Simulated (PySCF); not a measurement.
For zinc-blende AlAs, Hartree–Fock in PySCF (GTH pseudopotentials, Gaussian basis) gives:

```
Quantity                               Value
------------------------------  ------------
equilibrium lattice constant a       5.718 Å
bulk modulus B0                     81.0 GPa
cohesive energy                 2.34 eV/atom
```

**Question.** What does MP2 (GTH pseudopotentials, Gaussian basis; PySCF) give for the same quantities?

**Answer.** 
- lattice constant a: 5.620 Å (decreases by 1.7 %)
- bulk modulus: 82.1 GPa (1.4 % higher, which is within the numerical uncertainty of about 3 % on each value, so no clear change)
- cohesive energy: 4.19 eV/atom (grows by 1.85 eV/atom)

For comparison: lattice constant a 5.649 Å (measured, static lattice: zero-point anharmonic expansion removed; as tabulated in Mejia-Rodriguez and Trickey (2018), arXiv:1807.09216); bulk modulus 75 GPa (measured, 0 K value with the zero-point phonon effect removed; as tabulated in Mejia-Rodriguez and Trickey (2018), arXiv:1807.09216); cohesive energy 3.82 eV/atom (measured, static lattice: zero-point vibration energy added, sources range from 3.82 to 4.00; as tabulated in Mejia-Rodriguez and Trickey (2018), arXiv:1807.09216).

Changes are worked out from the printed values.

Unless a cell is named, each level is at its own relaxed cell (Hartree–Fock 23.37, MP2 22.19 Å³/atom).
